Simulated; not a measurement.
Computed properties of Sc

Sc:
```yaml
crystal:
  lattice:
    - [3.22960, 0.00000, 0.00000]
    - [-1.61480, 2.79691, 0.00000]
    - [0.00000, 0.00000, 4.98532]
  atoms:
    - { symbol: Sc, position: [0.33333, 0.66667, 0.75000] }
    - { symbol: Sc, position: [0.66667, 0.33333, 0.25000] }
```

Space group P6_3/mmc (No. 194), hcp (Mg type); conventional cell a = b = 3.2296 Å, c = 4.9853 Å, α = β = 90.00°, γ = 120.00°.

Method: the unnamed program at the LDA level (PAW). Geometry: relaxed at this level of theory. Other levels are named where they apply.

### Cell and energy

```yaml
volume_per_atom: 22.52 Å³
density: 3.32 g/cm³
```

### Electronic structure

```yaml
electronic_character: metallic (no gap)
Density of states at the Fermi level: 1.9 states/eV per atom (mean over ±0.08 eV)
```

### Mechanics

```yaml
Bulk modulus (Birch–Murnaghan fit): 61.5 GPa
Pressure derivative B′: 3.3
Elastic constants (relaxed ions, GPa): C11 = 111, C12 = 41.1, C13 = 34.5, C33 = 111, C44 = 34.2
mechanical_stability: stable (all eigenvalues of C positive)
hill_bulk_and_shear_moduli: 61.4 and 35.5 GPa
Young's modulus: 89.2 GPa
Poisson's ratio: 0.26
debye_temperature_from_the_elastic_constants: 383 K
```

Measured values beside these (the calculation is for a static lattice, so differences also hold thermal and zero-point effects unless the basis says static lattice):

| quantity | measured | LDA | basis and source |
|---|---|---|---|
| V (Å³/atom) | 24.77 | 22.52 | static lattice; 0 K; as given in K. Lejaeghere, V. Van Speybroeck, G. Van Oost et al., Critical reviews in solid state and materials sciences (2013), arXiv:1204.2733 |
| B₀ (GPa) | 55.6 | 61.5 | static lattice; 0 K; zero-point energy and finite temperature contributions removed; sources disagree; as given in Vázquez-Parga, Fernández-Martínez, Viñes, J. Chem. Theory Comput. (2023), doi:10.1021/acs.jctc.3c00612 |
| C11 (GPa) | 99.0 | 111 | temperature not stated; as given in Michael J. Mehl, Dimitrios A. Papaconstantopoulos, Physical review. B, Condensed matter (1996), arXiv:mtrl-th/9602003 |
| C13 (GPa) | 29.0 | 34.5 | temperature not stated; as given in Michael J. Mehl, Dimitrios A. Papaconstantopoulos, Physical review. B, Condensed matter (1996), arXiv:mtrl-th/9602003 |
| C33 (GPa) | 107 | 111 | temperature not stated; as given in Michael J. Mehl, Dimitrios A. Papaconstantopoulos, Physical review. B, Condensed matter (1996), arXiv:mtrl-th/9602003 |
| C44 (GPa) | 28.0 | 34.2 | temperature not stated; as given in Michael J. Mehl, Dimitrios A. Papaconstantopoulos, Physical review. B, Condensed matter (1996), arXiv:mtrl-th/9602003 |

Symmetry was held in the LDA relaxation. No spin polarisation was allowed. As this level gives no gap, shear constants depend on the k-mesh and smearing (Fermi–Dirac, 0.1 eV here). Axis ratios of metals converge slowly with the k-mesh, so a and c are less sure than the volume. On the denser mesh and wider smearing of the elastic run this cell carries a stress of 0.5 GPa.

Potentials: the later of the program's two PAW sets.
